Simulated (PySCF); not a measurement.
# AlO⁻: the SCF solver's settings

Aim: find out which solver settings change the answer for AlO⁻.

Program: PySCF 2.14.0. Level of theory: each script names its method and basis. These are calculated values, not measurements.

5 further runs of the same task are left out: 5 that didn't finish.

## (1) The starting structure

AlO⁻: 2 atoms, charge -1, spin multiplicity 1.

Bond lengths: Al1–O2 1.621 Å.

## (2) Base script

input.py reads:

```python
from pyscf import gto, scf, mp

mol = gto.M(
    atom='Al 0 0 0; O 0 0 1.621',
    basis='jorge-dzp',
    charge=-1,
    spin=0,
    symmetry=True,
    verbose=4,
)
mf = scf.RHF(mol)
mf = mf.density_fit(auxbasis='def2-universal-jkfit')
mf.kernel()
mp.MP2(mf, frozen=6).kernel()
mf.dip_moment()
print('orbital energies (hartree):', mf.mo_energy[..., max(0, mol.nelec[1]-3):mol.nelec[0]+3].round(4))
```

The run is started by

```
python input.py
```

Its log is not repeated here.

In short: E(SCF) = -316.797976 Eh, 10 cycles, E(MP2) − E(SCF) = -0.26068 Eh.

The bond length is a typed value, not an optimised one. The dipole of an ion depends on the origin.

## (3) Initial guess mod_huckel

Variant 1 changes initial guess: minao → mod_huckel.

Changes to input.py since step 2:

```diff
@@ -12,2 +12,3 @@
 mf = mf.density_fit(auxbasis='def2-universal-jkfit')
+mf.init_guess = 'mod_huckel'
 mf.kernel()
```

The run is started by

```
python input.py
```

The program printed:

```text
PySCF version 2.14.0

[INPUT] verbose = 4
[INPUT] num. atoms = 2
[INPUT] num. electrons = 22
[INPUT] charge = -1
[INPUT] spin (= nelec alpha-beta = 2S) = 0
[INPUT] symmetry True subgroup None
[INPUT] Mole.unit = angstrom
[INPUT] Symbol           X                Y                Z      unit          X                Y                Z       unit  Magmom
[INPUT]  1 Al     0.000000000000   0.000000000000   0.000000000000 AA    0.000000000000   0.000000000000   0.000000000000 Bohr   0.0
[INPUT]  2 O      0.000000000000   0.000000000000   1.621000000000 AA    0.000000000000   0.000000000000   3.063246047920 Bohr   0.0

nuclear repulsion = 33.9509129769772
point group symmetry = Coov
symmetry origin: [0.         0.         1.16695088]
symmetry axis x: [1. 0. 0.]
symmetry axis y: [0. 1. 0.]
symmetry axis z: [0. 0. 1.]
num. orbitals of irrep A1 = 19
num. orbitals of irrep E1x = 8
num. orbitals of irrep E1y = 8
num. orbitals of irrep E2x = 2
num. orbitals of irrep E2y = 2
number of shells = 19
number of NR pGTOs = 73
number of NR cGTOs = 39
basis = jorge-dzp
ecp = {}

******** <class 'pyscf.df.df_jk.DFSymAdaptedRHF'> ********
method = DFSymAdaptedRHF
initial guess = mod_huckel
damping factor = 0
level_shift factor = 0
DIIS = <class 'pyscf.scf.diis.CDIIS'>
diis_start_cycle = 1
diis_space = 8
diis_damp = 0
SCF conv_tol = 1e-09
SCF conv_tol_grad = None
SCF max_cycles = 50
direct_scf = False
Freeze 0 electrons in irreps []
    22 free electrons in irreps A1 E1x E1y E2x E2y
Set gradient conv threshold to 3.16228e-05
Initial guess from on-the-fly Huckel, doi:10.1021/acs.jctc.8b01089,
employing the updated GWH rule from doi:10.1021/ja00480a005.
Spherically averaged atomic HF for {'O', 'Al'}

******** <class 'pyscf.scf.atom_hf.AtomSphAverageRHF'> ********
method = AtomSphAverageRHF
initial guess = minao
damping factor = 0
level_shift factor = 0
DIIS = <class 'pyscf.scf.diis.CDIIS'>
diis_start_cycle = 1
diis_space = 8
diis_damp = 0
SCF conv_tol = 1e-09
SCF conv_tol_grad = None
SCF max_cycles = 50
direct_scf = True
direct_scf_tol = 1e-13
atom = Al
Set gradient conv threshold to 3.16228e-05
Initial guess from minao.
init E= -241.732819758942
cycle= 1 E= -241.76658498889  delta_E= -0.0338  |g|=    0  |ddm|= 0.435
cycle= 2 E= -241.766963035294  delta_E= -0.000378  |g|=    0  |ddm|= 0.0825
cycle= 3 E= -241.766977710554  delta_E= -1.47e-05  |g|=    0  |ddm|= 0.00614
cycle= 4 E= -241.766978086527  delta_E= -3.76e-07  |g|=    0  |ddm|= 0.00339
cycle= 5 E= -241.766978120348  delta_E= -3.38e-08  |g|=    0  |ddm|= 0.00154
cycle= 6 E= -241.766978120437  delta_E= -8.97e-11  |g|=    0  |ddm|= 5.92e-05
Extra cycle  E= -241.766978120438  delta_E= -1.14e-13  |g|=    0  |ddm|= 2.64e-06
Atomic HF for atom  Al  converged. SCF energy = -241.766978120438

******** <class 'pyscf.scf.atom_hf.AtomSphAverageRHF'> ********
method = AtomSphAverageRHF
initial guess = minao
damping factor = 0
level_shift factor = 0
DIIS = <class 'pyscf.scf.diis.CDIIS'>
diis_start_cycle = 1
diis_space = 8
diis_damp = 0
SCF conv_tol = 1e-09
SCF conv_tol_grad = None
SCF max_cycles = 50
direct_scf = True
direct_scf_tol = 1e-13
atom = O
Set gradient conv threshold to 3.16228e-05
Initial guess from minao.
init E= -74.2740362349288
cycle= 1 E= -74.2838431571816  delta_E= -0.00981  |g|=    0  |ddm|= 0.148
cycle= 2 E= -74.2844005787952  delta_E= -0.000557  |g|=    0  |ddm|= 0.0624
cycle= 3 E= -74.2845124999528  delta_E= -0.000112  |g|=    0  |ddm|= 0.0179
cycle= 4 E= -74.2845152995821  delta_E= -2.8e-06  |g|=    0  |ddm|= 0.00382
cycle= 5 E= -74.2845153001518  delta_E= -5.7e-10  |g|=    0  |ddm|= 4.31e-05
Extra cycle  E= -74.2845153001519  delta_E= -9.95e-14  |g|=    0  |ddm|= 8.34e-07
Atomic HF for atom  O  converged. SCF energy = -74.2845153001519

HOMO (A1) = -0.193196931771537  LUMO (E1y) = 0.016546829504196  gap/eV = 5.70742
******** <class 'pyscf.df.df.DF'> ********
auxbasis = def2-universal-jkfit
init E= -316.442663360849
HOMO (A1) = 0.12762189558638  LUMO (E1y) = 0.277290205862043  gap/eV = 4.07268
cycle= 1 E= -316.256162091903  delta_E= 0.187  |g|= 1.52  |ddm|= 2.21
HOMO (A1) = -0.074783190989109  LUMO (E1y) = 0.215427999830962  gap/eV = 7.89705
cycle= 2 E= -316.323367645138  delta_E= -0.0672  |g|= 1.49  |ddm|= 2.05
HOMO (A1) = -0.0820030379673966  LUMO (E1y) = 0.254219566050012  gap/eV = 9.14908
cycle= 3 E= -316.793542461941  delta_E= -0.47  |g|= 0.127  |ddm|= 0.959
HOMO (A1) = -0.0899489267250217  LUMO (E1y) = 0.261813119150021  gap/eV = 9.57193
cycle= 4 E= -316.797816699855  delta_E= -0.00427  |g|= 0.013  |ddm|= 0.141
HOMO (A1) = -0.0881132476801127  LUMO (E1y) = 0.263146712076547  gap/eV = 9.55827
cycle= 5 E= -316.797967244558  delta_E= -0.000151  |g|= 0.00274  |ddm|= 0.0403
HOMO (A1) = -0.0882194452601013  LUMO (E1y) = 0.262871395708739  gap/eV = 9.55367
cycle= 6 E= -316.797975291439  delta_E= -8.05e-06  |g|= 0.000725  |ddm|= 0.0092
HOMO (A1) = -0.0881751300071301  LUMO (E1y) = 0.262858912544234  gap/eV = 9.55212
cycle= 7 E= -316.797975602642  delta_E= -3.11e-07  |g|= 0.000268  |ddm|= 0.00172
HOMO (A1) = -0.088159594096922  LUMO (E1y) = 0.262852933922817  gap/eV = 9.55154
cycle= 8 E= -316.79797565145  delta_E= -4.88e-08  |g|= 7.3e-05  |ddm|= 0.000735
HOMO (A1) = -0.0881457777131018  LUMO (E1y) = 0.262853703390566  gap/eV = 9.55118
cycle= 9 E= -316.797975657035  delta_E= -5.58e-09  |g|= 1.11e-05  |ddm|= 0.000269
HOMO (A1) = -0.0881441468811843  LUMO (E1y) = 0.262853404168283  gap/eV = 9.55113
cycle= 10 E= -316.797975657145  delta_E= -1.1e-10  |g|= 1.71e-06  |ddm|= 4.37e-05
HOMO (A1) = -0.0881442687944514  LUMO (E1y) = 0.262853245356566  gap/eV = 9.55113
Extra cycle  E= -316.797975657146  delta_E= -1.02e-12  |g|= 1.06e-06  |ddm|= 5.59e-06
converged SCF energy = -316.797975657146

******** <class 'pyscf.mp.dfmp2.DFRMP2'> ********
nocc = 5, nmo = 33
frozen orbitals 6
E(DFRMP2) = -317.058655129321  E_corr = -0.26067947217469
E(SCS-DFRMP2) = -317.05091374827  E_corr = -0.252938091123687
E_corr(same-spin) = -0.0690891640222402
E_corr(oppo-spin) = -0.19159030815245

WARN: System has nonzero charge -1; the dipole moment is origin-dependent.
Location of origin: [0. 0. 0.]

Dipole moment(X, Y, Z, Debye):  0.00000,  0.00000, -4.37044
orbital energies (hartree): [-0.16   -0.16   -0.0881  0.2629  0.2629  0.3385]
```

Wall time 1.4 s (1 thread, shared host).

This run: E(SCF) = -316.797976 Eh (no change), 10 cycles, E(MP2) − E(SCF) = -0.26068 Eh.

## (4) Level shift 0.3 hartree

Variant 2 changes level shift: none → 0.3 hartree.

Changes to input.py since step 2:

```diff
@@ -12,2 +12,3 @@
 mf = mf.density_fit(auxbasis='def2-universal-jkfit')
+mf.level_shift = 0.3
 mf.kernel()
```

The run is started by

```
python input.py
```

The program printed, cut to the lines that bear on the results:

```text
[lines on the frontier levels of each cycle are left out]
[... 34 set-up lines left out, the same as in an earlier log ...]
level_shift factor = 0.3
[... 12 set-up lines left out, the same as in an earlier log ...]
******** <class 'pyscf.df.df.DF'> ********
auxbasis = def2-universal-jkfit
init E= -316.539007440422
cycle= 1 E= -316.52045358234  delta_E= 0.0186  |g|=    1  |ddm|= 1.28
cycle= 2 E= -316.718669422969  delta_E= -0.198  |g|= 0.632  |ddm|= 1.28
cycle= 3 E= -316.788184076715  delta_E= -0.0695  |g|= 0.178  |ddm|= 0.353
cycle= 4 E= -316.796643573082  delta_E= -0.00846  |g|= 0.0347  |ddm|= 0.193
cycle= 5 E= -316.7976593759  delta_E= -0.00102  |g|= 0.0141  |ddm|= 0.0944
cycle= 6 E= -316.797891159975  delta_E= -0.000232  |g|= 0.00667  |ddm|= 0.0442
cycle= 7 E= -316.797951763977  delta_E= -6.06e-05  |g|= 0.00343  |ddm|= 0.022
cycle= 8 E= -316.797970509276  delta_E= -1.87e-05  |g|= 0.00159  |ddm|= 0.0129
cycle= 9 E= -316.797974612199  delta_E= -4.1e-06  |g|= 0.000739  |ddm|= 0.00597
cycle= 10 E= -316.797975450006  delta_E= -8.38e-07  |g|= 0.000366  |ddm|= 0.00269
cycle= 11 E= -316.797975620126  delta_E= -1.7e-07  |g|= 0.000168  |ddm|= 0.00123
cycle= 12 E= -316.797975650801  delta_E= -3.07e-08  |g|= 6.97e-05  |ddm|= 0.000539
cycle= 13 E= -316.797975656057  delta_E= -5.26e-09  |g|= 2.95e-05  |ddm|= 0.000236
cycle= 14 E= -316.797975656968  delta_E= -9.11e-10  |g|= 1.17e-05  |ddm|= 0.000104
Extra cycle  E= -316.797975657102  delta_E= -1.35e-10  |g|= 9.78e-06  |ddm|= 4.44e-05
converged SCF energy = -316.797975657102

******** <class 'pyscf.mp.dfmp2.DFRMP2'> ********
nocc = 5, nmo = 33
frozen orbitals 6
E(DFRMP2) = -317.058655314302  E_corr = -0.260679657199572
E(SCS-DFRMP2) = -317.050913894618  E_corr = -0.252938237515277
E_corr(same-spin) = -0.0690892512971641
E_corr(oppo-spin) = -0.191590405902408

WARN: System has nonzero charge -1; the dipole moment is origin-dependent.
Location of origin: [0. 0. 0.]

Dipole moment(X, Y, Z, Debye):  0.00000,  0.00000, -4.37053
orbital energies (hartree): [-0.16   -0.16   -0.0881  0.2629  0.2629  0.3385]
```

Run time: 1.4 s. Hardware: 1 thread, shared host.

Result: E(SCF) = -316.797976 Eh (no change), 14 cycles, E(MP2) − E(SCF) = -0.26068 Eh.

## (5) Damping 0.5

Variant 3 changes damping: none → 0.5.

Changes to input.py since step 2:

```diff
@@ -12,2 +12,4 @@
 mf = mf.density_fit(auxbasis='def2-universal-jkfit')
+mf.damp = 0.5
+mf.diis_start_cycle = 8
 mf.kernel()
```

The run is started by

```
python input.py
```

The program printed, cut to the lines that bear on the results:

```text
[lines on the frontier levels of each cycle are left out]
[... 33 set-up lines left out, the same as in an earlier log ...]
damping factor = 0.5
[... 2 set-up lines left out, the same as in an earlier log ...]
diis_start_cycle = 8
[... 12 set-up lines left out, the same as in an earlier log ...]
init E= -316.539007440422
cycle= 1 E= -316.554516128368  delta_E= -0.0155  |g|= 0.95  |ddm|= 1.38
cycle= 2 E= -316.786450645482  delta_E= -0.232  |g|= 0.125  |ddm|= 0.824
cycle= 3 E= -316.793364531545  delta_E= -0.00691  |g|= 0.0773  |ddm|= 0.194
cycle= 4 E= -316.796039225727  delta_E= -0.00267  |g|= 0.0474  |ddm|= 0.116
cycle= 5 E= -316.797136828949  delta_E= -0.0011  |g|= 0.0303  |ddm|= 0.0728
cycle= 6 E= -316.797603627304  delta_E= -0.000467  |g|= 0.0198  |ddm|= 0.0465
cycle= 7 E= -316.797807473741  delta_E= -0.000204  |g|= 0.0132  |ddm|= 0.0301
cycle= 8 E= -316.797953465418  delta_E= -0.000146  |g|= 0.00483  |ddm|= 0.0392
cycle= 9 E= -316.797972251851  delta_E= -1.88e-05  |g|= 0.00193  |ddm|= 0.013
cycle= 10 E= -316.797975617053  delta_E= -3.37e-06  |g|= 0.000215  |ddm|= 0.00776
cycle= 11 E= -316.797975652575  delta_E= -3.55e-08  |g|= 0.000123  |ddm|= 0.000888
cycle= 12 E= -316.797975656038  delta_E= -3.46e-09  |g|= 2.84e-05  |ddm|= 0.00012
cycle= 13 E= -316.797975657078  delta_E= -1.04e-09  |g|= 8.04e-06  |ddm|= 0.00012
cycle= 14 E= -316.797975657142  delta_E= -6.45e-11  |g|= 1.72e-06  |ddm|= 2.69e-05
Extra cycle  E= -316.797975657145  delta_E= -2.96e-12  |g|= 9.21e-07  |ddm|= 4.76e-06
converged SCF energy = -316.797975657145

******** <class 'pyscf.mp.dfmp2.DFRMP2'> ********
nocc = 5, nmo = 33
frozen orbitals 6
E(DFRMP2) = -317.05865505382  E_corr = -0.260679396674575
E(SCS-DFRMP2) = -317.050913679386  E_corr = -0.252938022241012
E_corr(same-spin) = -0.0690891389636288
E_corr(oppo-spin) = -0.191590257710946

WARN: System has nonzero charge -1; the dipole moment is origin-dependent.
Location of origin: [0. 0. 0.]

Dipole moment(X, Y, Z, Debye):  0.00000,  0.00000, -4.37044
orbital energies (hartree): [-0.16   -0.16   -0.0881  0.2629  0.2629  0.3385]
```

Run time: 1.4 s. Hardware: 1 thread, shared host.

This run: E(SCF) = -316.797976 Eh (no change), 14 cycles, E(MP2) − E(SCF) = -0.26068 Eh.

The script also starts DIIS later, which adds to the count of cycles.

## (6) Point-group symmetry off

Variant 4 changes point-group symmetry: on → off.

Changes to input.py since step 2:

```diff
@@ -7,3 +7,2 @@
     spin=0,
-    symmetry=True,
     verbose=4,
```

The run is started by

```
python input.py
```

The program printed, cut to the lines that bear on the results:

```text
[lines on the frontier levels of each cycle are left out]
[... 7 set-up lines left out, the same as in an earlier log ...]
[INPUT] symmetry False subgroup None
[... 12 set-up lines left out, the same as in an earlier log ...]
******** <class 'pyscf.df.df_jk.DFRHF'> ********
method = DFRHF
[... 15 set-up lines left out, the same as in an earlier log ...]
init E= -316.539007440422
cycle= 1 E= -316.554516128369  delta_E= -0.0155  |g|= 0.95  |ddm|= 1.38
cycle= 2 E= -316.336047794506  delta_E= 0.218  |g|=  1.4  |ddm|= 1.89
cycle= 3 E= -316.794735550397  delta_E= -0.459  |g|= 0.0668  |ddm|=  1.1
cycle= 4 E= -316.797690507317  delta_E= -0.00295  |g|= 0.0152  |ddm|= 0.167
cycle= 5 E= -316.797959631578  delta_E= -0.000269  |g|= 0.00404  |ddm|= 0.0585
cycle= 6 E= -316.797973666374  delta_E= -1.4e-05  |g|= 0.00161  |ddm|= 0.0124
cycle= 7 E= -316.797975412437  delta_E= -1.75e-06  |g|= 0.000498  |ddm|= 0.00396
cycle= 8 E= -316.797975645539  delta_E= -2.33e-07  |g|= 0.000105  |ddm|= 0.00153
cycle= 9 E= -316.797975656965  delta_E= -1.14e-08  |g|= 1.68e-05  |ddm|= 0.000405
cycle= 10 E= -316.797975657131  delta_E= -1.66e-10  |g|= 5.08e-06  |ddm|= 5.7e-05
Extra cycle  E= -316.797975657141  delta_E= -1.07e-11  |g|= 3.25e-06  |ddm|= 1.4e-05
converged SCF energy = -316.797975657141

******** <class 'pyscf.mp.dfmp2.DFRMP2'> ********
nocc = 5, nmo = 33
frozen orbitals 6
E(DFRMP2) = -317.058655259057  E_corr = -0.260679601915299
E(SCS-DFRMP2) = -317.050913867039  E_corr = -0.252938209897133
E_corr(same-spin) = -0.0690892066167991
E_corr(oppo-spin) = -0.1915903952985

WARN: System has nonzero charge -1; the dipole moment is origin-dependent.
Location of origin: [0. 0. 0.]

Dipole moment(X, Y, Z, Debye):  0.00000, -0.00000, -4.37043
orbital energies (hartree): [-0.16   -0.16   -0.0881  0.2629  0.2629  0.3385]
```

It took 1.4 s on 1 thread, shared host.

Outcome: E(SCF) = -316.797976 Eh (no change), 10 cycles, E(MP2) − E(SCF) = -0.26068 Eh.

## (7) Initial guess sap

Variant 5 changes initial guess: minao → sap.

Changes to input.py since step 2:

```diff
@@ -12,2 +12,3 @@
 mf = mf.density_fit(auxbasis='def2-universal-jkfit')
+mf.init_guess = 'sap'
 mf.kernel()
```

The run is started by

```
python input.py
```

The program printed, cut to the lines that bear on the results:

```text
[lines on the frontier levels of each cycle are left out]
[... 32 set-up lines left out, the same as in an earlier log ...]
initial guess = sap
[... 13 set-up lines left out, the same as in an earlier log ...]
Initial guess from superposition of atomic potentials (doi:10.1021/acs.jctc.8b01089)
This is the Gaussian fit version as described in doi:10.1063/5.0004046.
Found SAP basis sapgrasplarge
[... 1 set-up line left out, the same as in an earlier log ...]
WARN: SAP basis coefficients must be equal or closeto total electronic charge: -21.0 !≃ 22
Check fails with value 1.0
[... 1 set-up line left out, the same as in an earlier log ...]
[... 2 set-up lines left out, the same as in an earlier log ...]
init E= -316.322528901944
cycle= 1 E= -315.404756358533  delta_E= 0.918  |g|= 2.27  |ddm|= 2.95
cycle= 2 E= -315.546893906098  delta_E= -0.142  |g|= 2.27  |ddm|= 3.27
cycle= 3 E= -316.765574245106  delta_E= -1.22  |g|= 0.327  |ddm|= 1.62
cycle= 4 E= -316.796153488975  delta_E= -0.0306  |g|= 0.054  |ddm|= 0.376
cycle= 5 E= -316.797831416565  delta_E= -0.00168  |g|= 0.0108  |ddm|= 0.115
cycle= 6 E= -316.797964382148  delta_E= -0.000133  |g|= 0.00323  |ddm|= 0.038
cycle= 7 E= -316.797974432585  delta_E= -1.01e-05  |g|= 0.00142  |ddm|= 0.0101
cycle= 8 E= -316.797975623872  delta_E= -1.19e-06  |g|= 0.000268  |ddm|= 0.00363
cycle= 9 E= -316.797975656378  delta_E= -3.25e-08  |g|= 4.53e-05  |ddm|= 0.000678
cycle= 10 E= -316.797975657103  delta_E= -7.25e-10  |g|= 7.3e-06  |ddm|= 9.79e-05
Extra cycle  E= -316.797975657137  delta_E= -3.41e-11  |g|= 3.16e-06  |ddm|= 1.97e-05
converged SCF energy = -316.797975657137

******** <class 'pyscf.mp.dfmp2.DFRMP2'> ********
nocc = 5, nmo = 33
frozen orbitals 6
E(DFRMP2) = -317.058655285292  E_corr = -0.260679628155357
E(SCS-DFRMP2) = -317.050913889199  E_corr = -0.252938232061472
E_corr(same-spin) = -0.0690892173749495
E_corr(oppo-spin) = -0.191590410780408

WARN: System has nonzero charge -1; the dipole moment is origin-dependent.
Location of origin: [0. 0. 0.]

Dipole moment(X, Y, Z, Debye):  0.00000,  0.00000, -4.37043
orbital energies (hartree): [-0.16   -0.16   -0.0881  0.2629  0.2629  0.3385]
```

Run time: 1.4 s. Hardware: 1 thread, shared host.

This run: E(SCF) = -316.797976 Eh (no change), 10 cycles, E(MP2) − E(SCF) = -0.26068 Eh.

## (8) Comparison

```csv
run,E(SCF) (hartree),from base (eV),cycles,gap (eV),after the SCF
base,-316.797976,0,10,9.55,"MP2 correlation -7.093 eV, core frozen"
initial guess mod_huckel,-316.797976,0.0000,10,9.55,"MP2 correlation -7.093 eV, core frozen"
level shift 0.3 hartree,-316.797976,0.0000,14,9.55,"MP2 correlation -7.093 eV, core frozen"
damping 0.5,-316.797976,0.0000,14,9.55,"MP2 correlation -7.093 eV, core frozen"
point-group symmetry off,-316.797976,0.0000,10,9.55,"MP2 correlation -7.093 eV, core frozen"
initial guess sap,-316.797976,0.0000,10,9.55,"MP2 correlation -7.093 eV, core frozen"
```

Wall time on 1 thread, shared host, start-up included: base 1.5 s; initial guess mod_huckel 1.4 s; level shift 0.3 hartree 1.4 s; damping 0.5 1.4 s; point-group symmetry off 1.4 s; initial guess sap 1.4 s.

Distance from each run's final energy (log10 hartree) by cycle:

```csv
run,cycle 1,cycle 2,cycle 3,cycle 5,cycle 8,cycle 12
base,-0.6,-0.3,-2.5,-4.8,-7.9,done
initial guess mod_huckel,-0.3,-0.3,-2.4,-5.1,-8.2,done
level shift 0.3 hartree,-0.6,-1.1,-2.0,-3.5,-5.3,-8.2
damping 0.5,-0.6,-1.9,-2.3,-3.1,-4.7,-9.0
point-group symmetry off,-0.6,-0.3,-2.5,-4.8,-7.9,done
initial guess sap,0.1,0.1,-1.5,-3.8,-7.5,done
```

What this shows: No change of the SCF energy comes from initial guess mod_huckel or level shift 0.3 hartree or damping 0.5 or point-group symmetry off or initial guess sap. The base needs 10 cycles and the run with level shift 0.3 hartree needs 14.
